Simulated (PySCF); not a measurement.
**Pyrazine (C4H4N2): electronic excitations at several levels of theory**

How much do the electronic excitations of Pyrazine (C4H4N2) (`c1cnccn1`) depend on the level of theory, and what does each level cost?

Computed with PySCF 2.14.0, with density-fitted response routines of our own, on a single molecule in the gas phase. Atoms are numbered from 0 throughout.

**Experimental background.**

From NIST CCCBDB Release 22 (SRD 101), experimental dipoles, for the gas: dipole moment 0 D.

Loos, Lipparini, Boggio-Pasqua, Scemama, Jacquemin (2019), arXiv:1912.04173, literature columns reports, for the gas: excitation to 3B 3u(n->pi*) 3.33 eV; excitation to 1B 3u(n->pi*) 3.93 eV; excitation to 3B 1u(pi->pi*, first) 4.04 eV; excitation to 1B 2u(pi->pi*) 4.81 eV; excitation to 1B 1u(pi->pi*, first) 6.51 eV.

How close the calculation comes is told below.

## 1. The starting structure

10 atoms, charge 0, multiplicity 1; geometry from: PBE0-D3(BJ)/def2-SVP.

Bonds of the start (Å): C0–C1 1.40, C1–N2 1.33, N2–C3 1.33, C3–C4 1.40, C4–N5 1.33, N5–C0 1.33, C0–H6 1.10, C1–H7 1.10, C3–H8 1.10, C4–H9 1.10.

## 2. Excited states and response: HF/def2-SVPD

What the job is given:

```
{"job": {"kind": "uv", "xc": "HF", "basis": "def2-SVPD", "ip": true}, "charge": 0, "multiplicity": 1}
C      1.129475    -0.726186    -0.005737
C      1.154645     0.670218    -0.013369
N      0.037676     1.390999    -0.007163
C     -1.104619     0.710968     0.006763
C     -1.129740    -0.685540     0.014178
N     -0.012736    -1.406450     0.008055
H      2.061423    -1.302911    -0.011154
H      2.106448     1.213054    -0.024912
H     -2.036652     1.287985     0.012287
H     -2.081272    -1.228884     0.025483
```

Method: TDDFT HF/def2-SVPD, vertical, gas phase, core orbitals frozen in the response.

On the command line:

```sh
$ OMP_NUM_THREADS=1 python probes_run.py task.json out
```

This one command runs all jobs of the session in turn.

Standard output:

```text
final grid: 88304 points
cycle   1  E = -262.4035454577  dE =  1.635e+00  |g| = 5.152e-01  |ddm| = 7.977e+00
cycle   2  E = -262.4804164210  dE = -7.687e-02  |g| = 2.138e-01  |ddm| = 1.023e+00
cycle   3  E = -262.4911340491  dE = -1.072e-02  |g| = 6.991e-02  |ddm| = 1.106e+00
cycle   4  E = -262.4927561530  dE = -1.622e-03  |g| = 1.982e-02  |ddm| = 2.422e-01
cycle   5  E = -262.4928758533  dE = -1.197e-04  |g| = 5.061e-03  |ddm| = 1.388e-01
cycle   6  E = -262.4928950037  dE = -1.915e-05  |g| = 1.965e-03  |ddm| = 3.365e-02
cycle   7  E = -262.4928975626  dE = -2.559e-06  |g| = 3.474e-04  |ddm| = 1.631e-02
cycle   8  E = -262.4928976488  dE = -8.622e-08  |g| = 6.747e-05  |ddm| = 1.964e-03
cycle   9  E = -262.4928976521  dE = -3.293e-09  |g| = 1.507e-05  |ddm| = 4.823e-04
cycle  10  E = -262.4928976523  dE = -1.343e-10  |g| = 7.391e-06  |ddm| = 9.290e-05
converged SCF energy = -262.4928976523

Static polarisability (au): isotropic 55.833, principal 35.201 60.098 72.201

Singlet excitations
state   eV       nm        f      main configurations
  1   4.9652    249.7   0.00699   H-1->L 0.92
  2   5.7134    217.0   0.17163   H->L 0.92
  3   6.3377    195.6   0.05147   H->L+2 0.69, H-2->L 0.27
  4   6.5792    188.4   0.00000   H-3->L 0.82
  5   6.7678    183.2   0.00000   H-1->L+2 0.95
  6   7.7868    159.2   0.00000   H->L+1 0.93
  7   8.2475    150.3   0.55345   H-2->L 0.66, H->L+2 0.28
  8   8.5578    144.9   0.06562   H->L+3 0.95
  9   8.7858    141.1   0.45995   H-2->L+2 0.90
 10   9.2048    134.7   0.00000   H-1->L+1 0.85

Triplet excitations (Tamm-Dancoff, eV): 3.5196 4.0975 4.1627 5.3153
Vertical ionisation energy (delta-SCF) = 8.6089 eV
```

Wall time 5.2 s (1 thread of Arm Neoverse V2, shared host); peak memory 0.6 GiB.

The orbitals next to the gap, with their largest atomic shares:

| orbital | eV | atoms |
| --- | --- | --- |
| HOMO−3 | -13.59 | N5 40 %, N2 40 %, C0 5 % |
| HOMO−2 | -12.06 | N5 29 %, N2 29 %, C4 10 % |
| HOMO−1 | -11.22 | N2 28 %, N5 28 %, C3 9 % |
| HOMO | -9.86 | C3 20 %, C0 20 %, C1 20 % |
| LUMO | 2.11 | N5 22 %, N2 22 %, C3 12 % |
| LUMO+1 | 2.73 | C1 17 %, C3 17 %, C4 17 % |
| LUMO+2 | 2.91 | C4 17 %, C1 17 %, C3 17 % |

With each of the 10 states as a Gaussian band of 0.4 eV half-width at 1/e, the curve within the window shown has maxima at 216 nm (ε 7,200), 147 nm (ε 29,000) L/(mol cm). Beyond the last state computed it falls off for lack of states. The curve at chosen wavelengths:

```
 nm  ε (L/mol/cm)
130           747
136         11306
142         26276
148         28717
154         17545
161          3018
167           266
173            46
179           272
185           996
191          2031
197          2978
203          4246
210          6301
216          7152
222          6234
228          4253
234          2397
240          1226
246           654
252           403
259           257
265           172
271           107
277            61
283            32
```

Ground-state properties from the same run:

| property | computed | measured |
| --- | --- | --- |
| dipole moment (D) | 0.00 | 0.00 |
| polarisability (Å³) | 8.27 | – |
| HOMO–LUMO gap (eV) | 11.97 | – |
| −ε(HOMO) (eV) | 9.86 | – |

Measured: gas; NIST CCCBDB Release 22 (SRD 101), experimental dipoles.

Measured excitation energies, for comparison:

| state | eV | kind |
| --- | --- | --- |
| 3B_3u(n->pi*) | 3.33 | band maximum or as reported |
| 1B_3u(n->pi*) | 3.93 | band maximum or as reported |
| 3B_1u(pi->pi*, first) | 4.04 | band maximum or as reported |
| 1B_2u(pi->pi*) | 4.81 | band maximum or as reported |
| 1B_1u(pi->pi*, first) | 6.51 | band maximum or as reported |

Sources: gas; Loos, Lipparini, Boggio-Pasqua, Scemama, Jacquemin (2019), arXiv:1912.04173, literature columns.

## 3. Excited states and response: LDA/def2-SVPD

Settings changed since step 2:

```diff
@@ -1,2 +1,2 @@
-{"job": {"kind": "uv", "xc": "HF", "basis": "def2-SVPD", "ip": true}, "charge": 0, "multiplicity": 1}
+{"job": {"kind": "uv", "xc": "LDA", "basis": "def2-SVPD", "ip": true}, "charge": 0, "multiplicity": 1}
 C      1.129475    -0.726186    -0.005737
```

Level: TDDFT LDA/def2-SVPD, vertical, gas phase, core orbitals frozen in the response.

Standard output:

```text
coarse grid: 8952 points
cycle   1  E = -261.7635687302  dE =  7.860e-01  |g| = 2.989e-01  |ddm| = 7.374e+00
cycle   2  E = -261.7429824967  dE =  2.059e-02  |g| = 4.280e-01  |ddm| = 4.443e+00
cycle   3  E = -261.7870800606  dE = -4.410e-02  |g| = 1.182e-01  |ddm| = 2.941e+00
cycle   4  E = -261.7897511285  dE = -2.671e-03  |g| = 3.808e-02  |ddm| = 2.752e-01
cycle   5  E = -261.7900811812  dE = -3.301e-04  |g| = 6.840e-03  |ddm| = 1.031e-01
cycle   6  E = -261.7900914646  dE = -1.028e-05  |g| = 3.717e-04  |ddm| = 2.381e-02
cycle   7  E = -261.7900914725  dE = -7.892e-09  |g| = 3.184e-04  |ddm| = 1.804e-03
final grid: 88304 points
cycle   8  E = -261.8559373270  dE = -4.772e-05  |g| = 3.177e-03  |ddm| = 1.989e-01
cycle   9  E = -261.8559309337  dE =  6.393e-06  |g| = 6.115e-03  |ddm| = 2.820e-02
cycle  10  E = -261.8559392989  dE = -8.365e-06  |g| = 1.072e-03  |ddm| = 2.340e-02
cycle  11  E = -261.8559395119  dE = -2.129e-07  |g| = 5.738e-04  |ddm| = 3.494e-03
cycle  12  E = -261.8559395868  dE = -7.497e-08  |g| = 2.233e-04  |ddm| = 2.123e-03
cycle  13  E = -261.8559395991  dE = -1.226e-08  |g| = 3.111e-05  |ddm| = 5.493e-04
cycle  14  E = -261.8559395991  dE = -4.979e-11  |g| = 2.725e-05  |ddm| = 1.217e-04
converged SCF energy = -261.8559395991

Static polarisability (au): isotropic 58.676, principal 36.022 64.183 75.823

Singlet excitations
state   eV       nm        f      main configurations
  1   3.3850    366.3   0.00384   H->L 1.00
  2   3.7521    330.4   0.00000   H->L+1 1.00
  3   4.9398    251.0   0.00000   H-2->L 0.99
  4   5.2795    234.8   0.00000   H-2->L+1 1.00
  5   5.3740    230.7   0.07707   H-1->L 0.85, H-3->L+1 0.14
  6   6.1501    201.6   0.00000   H->L+2 1.00
  7   6.4981    190.8   0.07221   H-1->L+1 0.80, H-3->L 0.17
  8   6.6533    186.3   0.07811   H->L+3 0.99
  9   6.9402    178.6   0.00000   H-4->L 1.00
 10   7.2455    171.1   0.02559   H->L+4 0.89

Triplet excitations (Tamm-Dancoff, eV): 2.8428 3.6638 4.2739 4.2950
Vertical ionisation energy (delta-SCF) = 9.1434 eV
Vertical electron affinity (delta-SCF) = -0.1853 eV
```

Run time: 25 s. Hardware: 1 thread of Arm Neoverse V2, shared host; peak memory 0.44 GiB.

Key values: HOMO -5.91 eV, LUMO -2.84 eV; lowest singlet 3.38 eV.

## 4. Excited states and response: PBE/def2-SVPD

Settings changed since step 3:

```diff
@@ -1,2 +1,2 @@
-{"job": {"kind": "uv", "xc": "LDA", "basis": "def2-SVPD", "ip": true}, "charge": 0, "multiplicity": 1}
+{"job": {"kind": "uv", "xc": "PBE", "basis": "def2-SVPD", "ip": true}, "charge": 0, "multiplicity": 1}
 C      1.129475    -0.726186    -0.005737
```

With the program's defaults for keys left out, this is: TDDFT PBE/def2-SVPD, vertical, gas phase, core orbitals frozen in the response.

Standard output:

```text
coarse grid: 8952 points
cycle   1  E = -263.7518628243  dE =  8.066e-01  |g| = 2.986e-01  |ddm| = 7.383e+00
cycle   2  E = -263.7288251707  dE =  2.304e-02  |g| = 4.394e-01  |ddm| = 5.396e+00
cycle   3  E = -263.7749003259  dE = -4.608e-02  |g| = 1.173e-01  |ddm| = 3.673e+00
cycle   4  E = -263.7776720113  dE = -2.772e-03  |g| = 3.282e-02  |ddm| = 2.501e-01
cycle   5  E = -263.7779235794  dE = -2.516e-04  |g| = 5.990e-03  |ddm| = 8.121e-02
cycle   6  E = -263.7779315173  dE = -7.938e-06  |g| = 3.295e-04  |ddm| = 2.376e-02
final grid: 88304 points
cycle   7  E = -263.8205657071  dE = -3.836e-05  |g| = 8.972e-03  |ddm| = 1.557e-01
cycle   8  E = -263.8205386293  dE =  2.708e-05  |g| = 1.385e-02  |ddm| = 1.224e-01
cycle   9  E = -263.8205850047  dE = -4.638e-05  |g| = 2.960e-03  |ddm| = 7.818e-02
cycle  10  E = -263.8205869917  dE = -1.987e-06  |g| = 3.983e-04  |ddm| = 7.299e-03
cycle  11  E = -263.8205870192  dE = -2.747e-08  |g| = 1.916e-04  |ddm| = 1.543e-03
cycle  12  E = -263.8205870285  dE = -9.294e-09  |g| = 5.636e-05  |ddm| = 6.225e-04
cycle  13  E = -263.8205870292  dE = -7.800e-10  |g| = 1.374e-05  |ddm| = 2.515e-04
converged SCF energy = -263.8205870292

Static polarisability (au): isotropic 58.291, principal 35.486 63.872 75.515

Singlet excitations
state   eV       nm        f      main configurations
  1   3.5045    353.8   0.00385   H->L 1.00
  2   3.8954    318.3   0.00000   H->L+1 1.00
  3   5.0718    244.5   0.00000   H-2->L 0.99
  4   5.3682    231.0   0.07584   H-1->L 0.85, H-3->L+1 0.14
  5   5.4433    227.8   0.00000   H-2->L+1 1.00
  6   6.1029    203.2   0.00000   H->L+2 1.00
  7   6.4685    191.7   0.06759   H-1->L+1 0.79, H-3->L 0.18
  8   6.5675    188.8   0.07521   H->L+3 0.99
  9   7.0934    174.8   0.00000   H-4->L 1.00
 10   7.1263    174.0   0.01602   H->L+4 0.92

Triplet excitations (Tamm-Dancoff, eV): 2.8840 3.7769 4.1860 4.3341
Vertical ionisation energy (delta-SCF) = 8.9977 eV
Vertical electron affinity (delta-SCF) = -0.3881 eV
```

It took 39 s on 1 thread of Arm Neoverse V2, shared host; peak memory 0.47 GiB.

In short: HOMO -5.80 eV, LUMO -2.58 eV; lowest singlet 3.50 eV.

## 5. Ultraviolet spectrum: B3LYP/def2-SVPD

Settings changed since step 4:

```diff
@@ -1,2 +1,2 @@
-{"job": {"kind": "uv", "xc": "PBE", "basis": "def2-SVPD", "ip": true}, "charge": 0, "multiplicity": 1}
+{"job": {"kind": "uv", "xc": "B3LYP", "basis": "def2-SVPD", "ip": true}, "charge": 0, "multiplicity": 1}
 C      1.129475    -0.726186    -0.005737
```

With the program's defaults for keys left out, this is: TDDFT B3LYP/def2-SVPD, vertical, gas phase, core orbitals frozen in the response.

Standard output:

```text
coarse grid: 8952 points
cycle   1  E = -264.0764277310  dE =  9.520e-01  |g| = 2.700e-01  |ddm| = 7.060e+00
cycle   2  E = -264.0665707885  dE =  9.857e-03  |g| = 3.632e-01  |ddm| = 3.328e+00
cycle   3  E = -264.0952979763  dE = -2.873e-02  |g| = 6.341e-02  |ddm| = 2.084e+00
cycle   4  E = -264.0961106325  dE = -8.127e-04  |g| = 1.435e-02  |ddm| = 9.658e-02
cycle   5  E = -264.0961587783  dE = -4.815e-05  |g| = 5.074e-03  |ddm| = 3.958e-02
cycle   6  E = -264.0961650165  dE = -6.238e-06  |g| = 3.046e-04  |ddm| = 8.972e-03
final grid: 88304 points
cycle   7  E = -264.1390210689  dE = -3.384e-05  |g| = 3.541e-03  |ddm| = 1.458e-01
cycle   8  E = -264.1390197253  dE =  1.344e-06  |g| = 4.395e-03  |ddm| = 3.946e-02
cycle   9  E = -264.1390242438  dE = -4.518e-06  |g| = 7.832e-04  |ddm| = 2.029e-02
cycle  10  E = -264.1390243753  dE = -1.316e-07  |g| = 1.945e-04  |ddm| = 2.223e-03
cycle  11  E = -264.1390243834  dE = -8.072e-09  |g| = 2.786e-05  |ddm| = 5.807e-04
cycle  12  E = -264.1390243835  dE = -9.618e-11  |g| = 1.789e-05  |ddm| = 1.314e-04
converged SCF energy = -264.1390243835

Static polarisability (au): isotropic 57.467, principal 35.269 62.814 74.317

Singlet excitations
state   eV       nm        f      main configurations
  1   3.9191    316.4   0.00489   H->L 1.00
  2   4.5496    272.5   0.00000   H->L+1 1.00
  3   5.4697    226.7   0.09860   H-1->L 0.87, H-3->L+1 0.12
  4   5.5441    223.6   0.00000   H-2->L 0.99
  5   6.2743    197.6   0.00000   H-2->L+1 1.00
  6   6.5282    189.9   0.07575   H-1->L+1 0.80, H-3->L 0.18
  7   6.7983    182.4   0.00000   H->L+2 0.99
  8   7.3303    169.1   0.06098   H->L+3 0.98
  9   7.5146    165.0   0.00000   H-1->L+2 1.00
 10   7.6880    161.3   0.24811   H-3->L 0.47, H->L+4 0.37, H-1->L+1 0.13

Triplet excitations (Tamm-Dancoff, eV): 3.2547 4.2233 4.3610 4.4385
Vertical ionisation energy (delta-SCF) = 9.4782 eV
Vertical electron affinity (delta-SCF) = -0.3576 eV
```

Run time: 44 s. Hardware: 1 thread of Arm Neoverse V2, shared host; peak memory 0.66 GiB.

This run: HOMO -7.10 eV, LUMO -1.83 eV; lowest singlet 3.92 eV.

## 6. Excited states and response: PBE0/def2-SVPD

Settings changed since step 5:

```diff
@@ -1,2 +1,2 @@
-{"job": {"kind": "uv", "xc": "B3LYP", "basis": "def2-SVPD", "ip": true}, "charge": 0, "multiplicity": 1}
+{"job": {"kind": "uv", "xc": "PBE0", "basis": "def2-SVPD", "ip": true}, "charge": 0, "multiplicity": 1}
 C      1.129475    -0.726186    -0.005737
```

Level: TDDFT PBE0/def2-SVPD, vertical, gas phase, core orbitals frozen in the response.

Standard output:

```text
coarse grid: 8952 points
cycle   1  E = -263.7833420961  dE =  9.966e-01  |g| = 2.395e-01  |ddm| = 7.232e+00
cycle   2  E = -263.7804731929  dE =  2.869e-03  |g| = 2.924e-01  |ddm| = 2.642e+00
cycle   3  E = -263.7986665840  dE = -1.819e-02  |g| = 5.499e-02  |ddm| = 1.732e+00
cycle   4  E = -263.7992832927  dE = -6.167e-04  |g| = 9.766e-03  |ddm| = 9.021e-02
cycle   5  E = -263.7993049893  dE = -2.170e-05  |g| = 3.811e-03  |ddm| = 3.702e-02
cycle   6  E = -263.7993086372  dE = -3.648e-06  |g| = 3.608e-04  |ddm| = 7.154e-03
final grid: 88304 points
cycle   7  E = -263.8301839260  dE = -2.686e-05  |g| = 5.284e-03  |ddm| = 1.053e-01
cycle   8  E = -263.8301826731  dE =  1.253e-06  |g| = 5.951e-03  |ddm| = 5.844e-02
cycle   9  E = -263.8301910920  dE = -8.419e-06  |g| = 1.016e-03  |ddm| = 2.894e-02
cycle  10  E = -263.8301913179  dE = -2.258e-07  |g| = 1.997e-04  |ddm| = 3.079e-03
cycle  11  E = -263.8301913260  dE = -8.161e-09  |g| = 2.547e-05  |ddm| = 7.753e-04
cycle  12  E = -263.8301913261  dE = -1.151e-10  |g| = 1.206e-05  |ddm| = 1.455e-04
converged SCF energy = -263.8301913261

Static polarisability (au): isotropic 56.910, principal 35.112 62.114 73.505

Singlet excitations
state   eV       nm        f      main configurations
  1   3.9645    312.7   0.00493   H->L 1.00
  2   4.6445    266.9   0.00000   H->L+1 1.00
  3   5.5381    223.9   0.10432   H-1->L 0.88, H-3->L+1 0.11
  4   5.6621    219.0   0.00000   H-2->L 0.98
  5   6.4731    191.5   0.00000   H-2->L+1 1.00
  6   6.6270    187.1   0.08221   H-1->L+1 0.81, H-3->L 0.17
  7   7.0920    174.8   0.00000   H->L+2 0.98
  8   7.6532    162.0   0.05172   H->L+3 0.97
  9   7.7724    159.5   0.00000   H-1->L+2 0.99
 10   7.7845    159.3   0.00000   H-4->L 0.99

Triplet excitations (Tamm-Dancoff, eV): 3.2449 4.2159 4.2907 4.5046
Vertical ionisation energy (delta-SCF) = 9.5017 eV
Vertical electron affinity (delta-SCF) = -0.3634 eV
```

Wall time 44 s (1 thread of Arm Neoverse V2, shared host); peak memory 0.66 GiB.

Key values: HOMO -7.33 eV, LUMO -1.62 eV; lowest singlet 3.96 eV.

## 7. Ultraviolet spectrum: BHandHLYP/def2-SVPD

Settings changed since step 6:

```diff
@@ -1,2 +1,2 @@
-{"job": {"kind": "uv", "xc": "PBE0", "basis": "def2-SVPD", "ip": true}, "charge": 0, "multiplicity": 1}
+{"job": {"kind": "uv", "xc": "BHandHLYP", "basis": "def2-SVPD", "ip": true}, "charge": 0, "multiplicity": 1}
 C      1.129475    -0.726186    -0.005737
```

Method: TDDFT BHandHLYP/def2-SVPD, vertical, gas phase, core orbitals frozen in the response.

Standard output:

```text
coarse grid: 8952 points
cycle   1  E = -263.9139212216  dE =  1.199e+00  |g| = 3.129e-01  |ddm| = 6.893e+00
cycle   2  E = -263.9291677170  dE = -1.525e-02  |g| = 2.638e-01  |ddm| = 1.618e+00
cycle   3  E = -263.9430115908  dE = -1.384e-02  |g| = 6.371e-02  |ddm| = 1.297e+00
cycle   4  E = -263.9439481505  dE = -9.366e-04  |g| = 1.082e-02  |ddm| = 2.078e-01
cycle   5  E = -263.9439769963  dE = -2.885e-05  |g| = 3.299e-03  |ddm| = 4.254e-02
cycle   6  E = -263.9439802857  dE = -3.289e-06  |g| = 6.235e-04  |ddm| = 6.895e-03
final grid: 88304 points
cycle   7  E = -263.9726637746  dE = -1.492e-05  |g| = 1.434e-03  |ddm| = 9.841e-02
cycle   8  E = -263.9726641447  dE = -3.700e-07  |g| = 9.510e-04  |ddm| = 1.778e-02
cycle   9  E = -263.9726643604  dE = -2.157e-07  |g| = 1.959e-04  |ddm| = 3.179e-03
cycle  10  E = -263.9726643677  dE = -7.364e-09  |g| = 1.174e-04  |ddm| = 1.535e-03
cycle  11  E = -263.9726643707  dE = -2.965e-09  |g| = 1.167e-05  |ddm| = 2.256e-04
cycle  12  E = -263.9726643707  dE = -4.115e-11  |g| = 3.074e-06  |ddm| = 1.016e-04
converged SCF energy = -263.9726643707

Static polarisability (au): isotropic 56.318, principal 34.910 61.257 72.786

Singlet excitations
state   eV       nm        f      main configurations
  1   4.3819    282.9   0.00595   H->L 0.98
  2   5.4324    228.2   0.00000   H->L+1 0.99
  3   5.6179    220.7   0.12928   H-1->L 0.90, H-2->L+1 0.09
  4   6.0421    205.2   0.00000   H-3->L 0.93
  5   6.5770    188.5   0.07498   H-1->L+1 0.78, H-2->L 0.20
  6   7.5255    164.8   0.00000   H-3->L+1 0.99
  7   7.7297    160.4   0.00000   H-1->L+2 0.98
  8   7.8103    158.7   0.00000   H->L+2 0.95
  9   7.9866    155.2   0.43538   H-2->L 0.72, H-1->L+1 0.20
 10   8.2703    149.9   0.33980   H-2->L+1 0.86

Triplet excitations (Tamm-Dancoff, eV): 3.6314 4.1640 4.2513 5.0417
Vertical ionisation energy (delta-SCF) = 9.9218 eV
```

Run time: 47 s. Hardware: 1 thread of Arm Neoverse V2, shared host; peak memory 0.66 GiB.

In short: HOMO -8.84 eV, LUMO -0.53 eV; lowest singlet 4.38 eV.

## 8. Run by run: electronic excitations

Excitations and ground-state properties, with basis size and wall time:

| run | lowest singlet (eV) | brightest (eV) | f | gap (eV) | α (Å³) | μ (D) | functions | time |
| --- | --- | --- | --- | --- | --- | --- | --- | --- |
| HF/def2-SVPD | 4.97 | 8.25 | 0.553 | 11.97 | 8.27 | 0.00 | 152 | 5.2 s |
| LDA/def2-SVPD | 3.38 | 6.65 | 0.078 | 3.07 | 8.69 | 0.00 | 152 | 25 s |
| PBE/def2-SVPD | 3.50 | 5.37 | 0.076 | 3.22 | 8.64 | 0.00 | 152 | 39 s |
| B3LYP/def2-SVPD | 3.92 | 7.69 | 0.248 | 5.28 | 8.52 | 0.00 | 152 | 44 s |
| PBE0/def2-SVPD | 3.96 | 5.54 | 0.104 | 5.71 | 8.43 | 0.00 | 152 | 44 s |
| BHandHLYP/def2-SVPD | 4.38 | 7.99 | 0.435 | 8.30 | 8.35 | 0.00 | 152 | 47 s |

Measured dipole: 0.00 D (gas; NIST CCCBDB Release 22 (SRD 101), experimental dipoles).

## 9. Outcome

| quantity | value |
| --- | --- |
| lowest singlet (HF/def2-SVPD) | 4.97 eV (250 nm), f = 0.007 |
| brightest single state of those computed | state 7, 8.25 eV, f = 0.553 |
| lowest triplet | 3.52 eV |
| range of the lowest singlet | 3.38 to 4.97 eV |

Single values in the summary come from the first run of each kind that ended normally (HF/def2-SVPD), which need not be the best level. The lowest computed singlet (4.97 eV) lies 1.04 eV from the lowest measured one (3.93 eV): they may be different states (doubly excited ones can't be computed here), or differ by the method's error or as vertical against adiabatic energies. The lowest computed triplet (3.52 eV, vertical) stands against 3.33 eV for the lowest triplet in the measured list; the two are paired by order alone, not by symmetry. The first singlet state (HOMO−1→LUMO 0.92) lies at 4.97 eV and is weak; of the 10 states computed, the strongest absorption comes from state 7 at 8.25 eV. The lowest triplet lies 1.45 eV below the lowest singlet (triplets in Tamm-Dancoff, singlets in full TDDFT). The dipole moment, 0.00 D, compares with 0.00 D measured (one conformer here). The lowest singlet runs from 3.38 eV (LDA/def2-SVPD) to 4.97 eV (HF/def2-SVPD), while the orbital gap spans 3.07 to 11.97 eV: the excitation energy moves far less from run to run than the orbital gap does. The lowest state need not be the same one in every run. The runs solved for a few states only, so the brightest column depends on that window.
